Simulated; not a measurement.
Results of r²SCAN-D4 (plane waves, PAW) for 1T (CdI2-type) HfS2.

Run with plane-wave cutoff 500 eV, 12×12×6 k mesh (along the axes of the cell as run), gaussian smearing 0.02 eV, scalar-relativistic PAW data made under PBE.

Computed at the level's own relaxed cell.

Question: Give the computed volume per atom, lattice constant a, lattice parameter c and band gap.

Answer: 
* **volume per atom**: 22.78 Å³/atom
* **lattice constant a**: 3.637 Å
* **lattice parameter c**: 5.964 Å
* **band gap**: 1.43 eV (on the SCF k mesh)

Measured, for comparison: band gap 1.8 eV (temperature not stated, no zero-point or thermal correction, fundamental, indirect, our sources range from 1.80 to 1.96; as tabulated in Rybak et al. (2022), arXiv:2210.12074); lattice constant a 3.635 Å (temperature not stated, no zero-point or thermal correction; as tabulated in Björkman (2014), arXiv:1406.2436); lattice parameter c 5.83 Å (temperature not stated, zero-point anharmonic expansion removed (computed with revB86b-DF2); no thermal correction; as tabulated in Björkman (2014), arXiv:1406.2436). Computed (rounded) less measured: lattice constant a +0.1 %, lattice parameter c +2.3 %.

Spin–orbit coupling is not included.
